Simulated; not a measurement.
# SiP+ (triplet): one geometry, many settings, part 2 of 2

Gaussian basis; the settings change from run to run.

## (8) CCSDT(Q)/STO-3G

in.yaml

```yaml
crystal:
  periodic: [false, false, false]
  atoms:
    - {symbol: Si, position_ang: [0.000000, 0.000000, 0.000000]}
    - {symbol: P, position_ang: [0.000000, 0.000000, 2.343000]}
basis:
  gaussian: {orbitals: STO-3G, point_charges: [{charge: 1.00, position_ang: [4.349, -0.308, 0.411]}]}
total_charge: 1
magnetization: {spin_polarized: true, initial_magnetization: 2}
hamiltonian: {xc: {name: PBE}}
correlation: {method: ccsdt_q, electrons: outside_noble_gas}
scf: {omitted_lower_state_checks: [cluster_reference]}
output: {forces: true}
```

Run with:

```console
> dft run in.yaml --threads 1 --pin off --events-out ev --progress --plain --max-ram 2393MiB
```

The program printed:

```text
Functional definition: PBE
  name "PBE"
  cite "Perdew, Burke & Ernzerhof, Phys. Rev. Lett. 77, 3865 (1996) doi:10.1103/PhysRevLett.77.3865"
  parent pbe
  parameter kappa = 0.804
  parameter beta = 0.06672455060314922
  exchange = pbe_x(kappa = kappa, mu = beta*pi^2/3)
  correlation = pbe_c(beta = beta)
these checks for a lower state are left out or cut short: cluster_reference
286 factors; integrals over basis functions are off by at most 2.3e-8 eV
mean field evaluation 1: about -16946.4633 eV, gradient 1.2e1 eV
mean field evaluation 2: about -16946.4583 eV, gradient 1.2e1 eV
mean field evaluation 4: about -16948.1517 eV, gradient 2.6e0 eV
mean field evaluation 8: about -16948.2210 eV, gradient 6.9e-2 eV
mean field evaluation 16: about -16948.2210 eV, gradient 2.2e-6 eV
mean field evaluation 32: about -16947.3650 eV, gradient 6.6e-2 eV
mean field evaluation 64: about -16944.8839 eV, gradient 3.3e0 eV
mean field -16948.22103793 eV, -622.8356352272 hartree, gradient 2.2e-6 eV, S^2 2.002817; 6 other end points of the search recorded, 0 dependent functions left out
10 core orbitals not correlated: weight in the atoms' cores, before any rotation towards them, 0.999 or more for the frozen orbitals, at most 0.000 for the correlated occupied ones
reference -16928.31858192 eV, -622.1042334590 hartree; 5, 3 occupied and 3, 5 virtual orbitals, 286 factors
second order -2.03698497 eV of doubles, -0.33569267 eV of singles
cycle   1  -2.24716746 eV  change    8.7e-2 eV  update   1.4e-1
cycle   2  -2.52308198 eV  change   -2.8e-1 eV  update   8.4e-2
cycle   3  -2.69323717 eV  change   -1.7e-1 eV  update   2.0e-2
cycle   4  -2.69120984 eV  change    2.0e-3 eV  update   5.9e-3
cycle   5  -2.68981712 eV  change    1.4e-3 eV  update   4.7e-3
cycle   6  -2.69500391 eV  change   -5.2e-3 eV  update   2.9e-3
cycle   7  -2.69385936 eV  change    1.1e-3 eV  update   2.5e-3
cycle   8  -2.69413624 eV  change   -2.8e-4 eV  update   2.2e-3
cycle   9  -2.69652172 eV  change   -2.4e-3 eV  update   2.0e-3
cycle  10  -2.69320389 eV  change    3.3e-3 eV  update   1.8e-3
cycle  11  -2.69478540 eV  change   -1.6e-3 eV  update   1.2e-3
cycle  12  -2.69668923 eV  change   -1.9e-3 eV  update   7.2e-4
cycle  13  -2.69665833 eV  change    3.1e-5 eV  update   3.0e-4
cycle  14  -2.69672894 eV  change   -7.1e-5 eV  update   2.1e-4
cycle  15  -2.69689963 eV  change   -1.7e-4 eV  update   1.4e-4
cycle  16  -2.69684982 eV  change    5.0e-5 eV  update   1.0e-4
cycle  17  -2.69681461 eV  change    3.5e-5 eV  update   7.3e-5
cycle  18  -2.69679536 eV  change    1.9e-5 eV  update   5.9e-5
cycle  19  -2.69678479 eV  change    1.1e-5 eV  update   4.6e-5
cycle  20  -2.69681034 eV  change   -2.6e-5 eV  update   3.1e-5
cycle  21  -2.69681496 eV  change   -4.6e-6 eV  update   2.3e-5
cycle  22  -2.69679323 eV  change    2.2e-5 eV  update   1.5e-5
cycle  23  -2.69679567 eV  change   -2.4e-6 eV  update   8.3e-6
cycle  24  -2.69679671 eV  change   -1.0e-6 eV  update   5.6e-6
cycle  25  -2.69679871 eV  change   -2.0e-6 eV  update   3.1e-6
cycle  26  -2.69679918 eV  change   -4.7e-7 eV  update   1.7e-6
cycle  27  -2.69679813 eV  change    1.1e-6 eV  update   9.1e-7
cycle  28  -2.69679782 eV  change    3.1e-7 eV  update   5.6e-7
cycle  29  -2.69679805 eV  change   -2.2e-7 eV  update   3.1e-7
perturbative correction -0.01082691 eV, -0.0003978818 hartree
the calculation of the forces begins
Total energy: -16931.02620688 eV, -622.2037368410 hartree
Atom 0 at     0.000000     0.000000     0.000000 Å, force    -0.468648     0.033190     1.733202 eV/Å
Atom 1 at     0.000000     0.000000     2.343000 Å, force    -0.226366     0.016031    -1.676930 eV/Å
Dipole moment:    -0.138262     0.009792    -0.373373 e Å
Checks for a lower state left out: cluster_reference
```

It took 10 s on 1 thread of Intel Xeon Platinum 8259CL at 2.50GHz, shared host.

From the report: ⟨S²⟩ of the determinant 2.003 (pure triplet: 2.00); correlation -2.7076 eV; T1 0.041; largest double amplitude 0.11. The orbitals are Kohn-Sham ones, so correlation energy and T1 don't compare with those on Hartree-Fock orbitals.

## (9) CCSD on ROHF/cc-pVTZ

in.yaml

```yaml
crystal:
  periodic: [false, false, false]
  atoms:
    - {symbol: Si, position_ang: [0.000000, 0.000000, 0.000000]}
    - {symbol: P, position_ang: [0.000000, 0.000000, 2.343000]}
basis:
  gaussian: {orbitals: cc-pVTZ}
total_charge: 1
magnetization: {spin_polarized: false, initial_magnetization: 2}
correlation: {method: ccsd, electrons: outside_noble_gas, diis_vectors: 4}
```

The command is unchanged.

The program printed:

```text
Functional definition: HF
  name "HF"
  cite "Fock, Z. Phys. 61, 126 (1930) doi:10.1007/BF01340294"
  parent pbe
  exchange = exact_x
  correlation = 0
405 factors; integrals over basis functions are off by at most 8.5e-4 eV
mean field evaluation 1: about -17122.0070 eV, gradient 1.6e1 eV
mean field evaluation 2: about -17122.0126 eV, gradient 1.6e1 eV
mean field evaluation 4: about -17123.7612 eV, gradient 1.7e0 eV
mean field evaluation 8: about -17123.8692 eV, gradient 4.2e-1 eV
mean field evaluation 16: about -17123.8818 eV, gradient 1.8e-6 eV
mean field evaluation 32: about -17123.8180 eV, gradient 9.4e-1 eV
mean field evaluation 64: about -17123.8804 eV, gradient 3.0e-1 eV
mean field evaluation 96: about -17123.8816 eV, gradient 1.1e-1 eV
mean field evaluation 128: about -17125.2012 eV, gradient 2.5e-6 eV
mean field evaluation 160: about -17122.4381 eV, gradient 1.2e0 eV
mean field evaluation 192: about -17121.7100 eV, gradient 1.9e-1 eV
mean field evaluation 224: about -17125.2012 eV, gradient 2.1e-2 eV
mean field evaluation 256: about -17123.8817 eV, gradient 2.3e-2 eV
mean field evaluation 288: about -17121.5216 eV, gradient 3.9e-1 eV
mean field evaluation 320: about -17121.7121 eV, gradient 1.4e-1 eV
mean field evaluation 352: about -17121.0427 eV, gradient 1.2e-1 eV
mean field evaluation 384: about -17120.6272 eV, gradient 1.6e-3 eV
mean field evaluation 416: about -17118.8948 eV, gradient 5.0e-1 eV
mean field evaluation 448: about -17123.8798 eV, gradient 2.4e-1 eV
mean field evaluation 480: about -17122.4486 eV, gradient 1.8e-2 eV
mean field evaluation 512: about -17121.7145 eV, gradient 2.8e-2 eV
mean field evaluation 544: about -17121.7144 eV, gradient 4.7e-2 eV
mean field -17125.20120425 eV, -629.3395363777 hartree, gradient 2.5e-6 eV, S^2 2.000000; 13 other end points of the search recorded, 0 dependent functions left out
mean field evaluation 576: about -17124.1628 eV, gradient 8.9e-1 eV
mean field evaluation 608: about -17125.3513 eV, gradient 4.8e-2 eV
mean field evaluation 640: about -17122.9018 eV, gradient 5.4e0 eV
mean field evaluation 672: about -17123.8684 eV, gradient 4.2e0 eV
determinant -17125.20120425 eV, -629.3395363777 hartree, with singles and doubles -17130.75533704 eV, -629.5436469931 hartree
determinant -17123.88175612 eV, -629.2910475534 hartree, with singles and doubles -17129.98746288 eV, -629.5154281382 hartree
determinant -17122.44856276 eV, -629.2383786689 hartree, with singles and doubles -17127.88621483 eV, -629.4382086966 hartree
determinant -17121.71452674 eV, -629.2114033428 hartree, with singles and doubles -17127.32232153 eV, -629.4174860002 hartree
determinant -17117.99799782 eV, -629.0748234240 hartree, with singles and doubles -17125.16970637 eV, -629.3383788522 hartree
10 core orbitals not correlated: weight in the atoms' cores, before any rotation towards them, 1.000 or more for the frozen orbitals, at most 0.000 for the correlated occupied ones
reference -17125.20120425 eV, -629.3395363777 hartree; 5, 3 occupied and 53, 55 virtual orbitals, 405 factors
second order -4.49408708 eV of doubles, -0.08034473 eV of singles
cycle   1  -5.47463858 eV  change   -2.2e-1 eV  update   2.0e-2
cycle   2  -5.48577245 eV  change   -1.1e-2 eV  update   4.4e-3
cycle   3  -5.48702689 eV  change   -1.3e-3 eV  update   1.9e-3
cycle   4  -5.48840913 eV  change   -1.4e-3 eV  update   9.0e-4
cycle   5  -5.48873633 eV  change   -3.3e-4 eV  update   5.4e-4
cycle   6  -5.48876385 eV  change   -2.8e-5 eV  update   1.9e-4
cycle   7  -5.48880145 eV  change   -3.8e-5 eV  update   7.0e-5
cycle   8  -5.48878894 eV  change    1.3e-5 eV  update   2.6e-5
cycle   9  -5.48878405 eV  change    4.9e-6 eV  update   1.2e-5
cycle  10  -5.48878079 eV  change    3.3e-6 eV  update   5.8e-6
Total energy: -17130.68998504 eV, -629.5412453514 hartree
```

Run time: 15 s. Hardware: 1 thread of Intel Xeon Platinum 8259CL at 2.50GHz, shared host.

From the report: correlation -5.4888 eV; T1 0.031; largest double amplitude 0.07.

## (10) CISD/cc-pVTZ

Edit in.yaml of step 9 so:

```diff
@@ -9,2 +9,3 @@
 magnetization: {spin_polarized: false, initial_magnetization: 2}
-correlation: {method: ccsd, electrons: outside_noble_gas, diis_vectors: 4}
+correlation: {active_space: {ras: {orbitals: [3, 2, 53], electrons: 8, max_holes: 2, max_particles: 2}, fixed_orbitals: true}}
+accuracy: high
```

The command is unchanged.

The program printed:

```text
Functional definition: HF
  name "HF"
  cite "Fock, Z. Phys. 61, 126 (1930) doi:10.1007/BF01340294"
  parent pbe
  exchange = exact_x
  correlation = 0
922 factors; integrals over basis functions are off by at most 3.8e-9 eV
mean field evaluation 1: about -17121.8621 eV, gradient 1.6e1 eV
mean field evaluation 2: about -17122.0003 eV, gradient 1.6e1 eV
mean field evaluation 4: about -17123.7557 eV, gradient 1.6e0 eV
mean field evaluation 8: about -17123.8524 eV, gradient 7.3e-1 eV
mean field evaluation 16: about -17123.8818 eV, gradient 4.8e-4 eV
mean field evaluation 32: about -17123.8818 eV, gradient 8.9e-6 eV
mean field evaluation 64: about -17125.2012 eV, gradient 2.5e-8 eV
mean field evaluation 96: about -17118.4717 eV, gradient 3.1e0 eV
mean field evaluation 128: about -17125.0768 eV, gradient 1.9e0 eV
mean field evaluation 160: about -17121.2336 eV, gradient 7.5e0 eV
mean field evaluation 192: about -17123.8487 eV, gradient 8.2e-1 eV
mean field -17125.20120882 eV, -629.3395365459 hartree, gradient 1.6e-8 eV, S^2 2.000000; 13 other end points of the search recorded, 0 dependent functions left out
reference -17125.20120882 eV, -629.3395365459 hartree; 15, 13 occupied and 53, 55 virtual orbitals, 922 factors
state -17130.31246752 eV, -629.5273718385 hartree
Total energy: -17130.31246752 eV, -629.5273718385 hartree
```

Run time: 12 s. Hardware: 1 thread of Intel Xeon Platinum 8259CL at 2.50GHz, shared host.

From the report: 59,504 determinants.

## (11) All runs side by side

Where basis and cores are those of an earlier UCCSDT(Q)/cc-pVTZ run (-17131.0588 eV), and the state is the same kind, the miss against it is given. † marks a result that the program doubts.

```csv
level,correlated,functions,energy (eV),from UCCSDT(Q) (meV),time
HF/6-31G*,,38,-17123.5024,,0.72 s
"NEVPT2(2,3)/6-31++G** †",outside noble gas,46,-17127.0314,,6.5 s
"BCCD/def2-SVPD (beside a point charge, on B3LYP orbitals, relativity set)",valence,48,-17160.2063,,10 s
"NEVPT2(4,4)/def2-SVP †",outside noble gas,36,-17122.6217,,4.5 s
"MRCISD+Q(8,6)/cc-pVDZ (lowest root of an average)",valence,36,-17129.4766,,6 s
CISD/STO-3G,outside noble gas,18,-16934.2171,,0.48 s
"CCSDT(Q)/STO-3G (beside a point charge, on PBE orbitals)",outside noble gas,18,-16931.0262,,10 s
CCSD on ROHF/cc-pVTZ,outside noble gas,68,-17130.6900,368.8,15 s
CISD/cc-pVTZ,outside noble gas,68,-17130.3125,746.4,12 s
```

## (12) Outcome

What follows sums up all 2 parts.

| quantity | value |
| --- | --- |
| runs | 9 |
| quickest | CISD/STO-3G, 0.48 s |
| slowest | CCSD on ROHF/cc-pVTZ, 15 s |

**Reading.** Total energies in different bases, with other cores or another treatment of relativity can't be set against each other. CCSD on ROHF/cc-pVTZ took 30 times as long as CISD/STO-3G; the jobs differ in more than the method. Among the correlated runs with a miss given, it spans +369 to +746 meV.
